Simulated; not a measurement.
Rock-salt RbF, treated with PBE0 (PAW).

Settings: plane-wave cutoff 460 eV, 8×8×8 k mesh, Fermi–Dirac smearing 0.01 eV, scalar-relativistic PAW data made under PBE.

Equation-of-state points:

```csv
V (Å³/atom),E − E_lowest (meV/atom),P (GPa)
21.799,5.50,1.595
22.373,1.35,0.749
22.947,0.00,0.022
23.209,0.21,-0.275
23.520,1.07,-0.604
24.094,4.22,-1.142
```

### Question
Fit the third-order Birch–Murnaghan equation and give B0 and B′.

### Answer
V0 = 22.965 Å³/atom, B0 = 26.8 GPa, B′ = 5.0 (fit to the energies at full precision).

Measured, for comparison: bulk modulus 30.1 GPa (4 K, not corrected to a static lattice; as tabulated in Doll and Stoll (1998), arXiv:cond-mat/9801031). Computed less measured: bulk modulus -11 %.

Static lattice: no zero-point or thermal effects.
